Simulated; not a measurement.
Question: BN (zinc blende, F-43m) is relaxed with LDA in a plane-wave PAW code. What lattice parameters of the conventional cell result?

Answer: a = 3.580 Å.

Question: Is it a metal or does it have a gap at this level?

Answer: A gap of 4.39 eV, indirect.

Measured, for comparison: gap (eV) 6.20 [room temperature; 300 K; as given in arXiv:1206.3780] against 4.39; a (Å) 3.593 [static lattice; 0 K; as given in Tamar Goldzak, Xiao Wang, Hong-Zhou Ye et al., The Journal of Chemical Physics (2022), arXiv:2208.04865] against 3.580. The calculation is for a static lattice.

The cell was relaxed with LDA under the symmetry of its start.

Potentials: the earlier of the program's two PAW sets. The files were generated under PBE; for other functionals the program regenerates the frozen cores, and for LDA and PBEsol the local potential too.
